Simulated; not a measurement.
## CaCl2 (Pnnm, No. 58)

Level of theory: G0W0@PBEsol+SOC (hard PAW, contour deformation, complete-basis limit, spin–orbit shift from PBEsol).

Run with largest k mesh 6×4×4 (not extrapolated in the mesh).

Cell (measured lattice):

```yaml
crystal:
  lattice:
    - [4.20000, 0.00000, 0.00000]
    - [0.00000, 6.24000, 0.00000]
    - [0.00000, 0.00000, 6.43000]
  atoms:
    - { symbol: Ca, position: [0.00000, 0.00000, 0.00000] }
    - { symbol: Ca, position: [0.50000, 0.50000, 0.50000] }
    - { symbol: Cl, position: [0.00000, 0.27500, 0.32500] }
    - { symbol: Cl, position: [0.50000, 0.77500, 0.17500] }
    - { symbol: Cl, position: [0.50000, 0.22500, 0.82500] }
    - { symbol: Cl, position: [0.00000, 0.72500, 0.67500] }
```

```
Quantity   Result
--------  -------
band gap  8.28 eV
```

Measured, for comparison: band gap 6.9 eV (temperature not stated, no zero-point or thermal correction; as tabulated in Aguado et al. (1999), arXiv:cond-mat/9901145). Computed (rounded) less measured: band gap +1.38 eV.

Note: spin–orbit coupling enters as the shift of the gap found with a semilocal functional; cell and atoms aren't relaxed at this level.

Static lattice: no zero-point or thermal effects.
